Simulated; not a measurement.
System: rock-salt RbI. Method: PBEsol-D3(BJ) (PAW).

Run with plane-wave cutoff 520 eV, 8×8×8 k mesh, Fermi–Dirac smearing 0.01 eV, scalar-relativistic PAW data made under PBE.

A third-order Birch–Murnaghan fit to the energies gives V0 = 45.165 Å³/atom, B0 = 13.8 GPa, B′ = 5.1.

```json
[
 {"V (Å³/atom)": "42.369", "P (GPa)": "___"},
 {"V (Å³/atom)": "43.271", "P (GPa)": "0.662"},
 {"V (Å³/atom)": "44.172", "P (GPa)": "___"},
 {"V (Å³/atom)": "45.074", "P (GPa)": "0.028"},
 {"V (Å³/atom)": "45.975", "P (GPa)": "-0.235"},
 {"V (Å³/atom)": "46.876", "P (GPa)": "-0.468"},
 {"V (Å³/atom)": "47.778", "P (GPa)": "-0.674"}
]
```

Problem. Estimate the withheld pressures from this fit; the answers are the runs' own values.

Solution. 
- 42.369, P (GPa): 1.042
- 44.172, P (GPa): 0.326

The formula P = (3/2) B0 (x^(7/3) − x^(5/3)) [1 + (3/4)(B′ − 4)(x^(2/3) − 1)] with x = V0/V meets the computed pressures within 0.01 GPa when these rounded values are put in.

Measured, for comparison: bulk modulus 13.1 GPa (4 K, zero-point motion not removed; as tabulated in Doll and Stoll (1998), arXiv:cond-mat/9801031); equilibrium volume per atom 47.89 Å³/atom (low temperature, zero-point motion not removed; as tabulated in Doll and Stoll (1998), arXiv:cond-mat/9801031). Computed (rounded) less measured: bulk modulus +5 %, equilibrium volume per atom -5.7 %.

Spin–orbit coupling is not included.
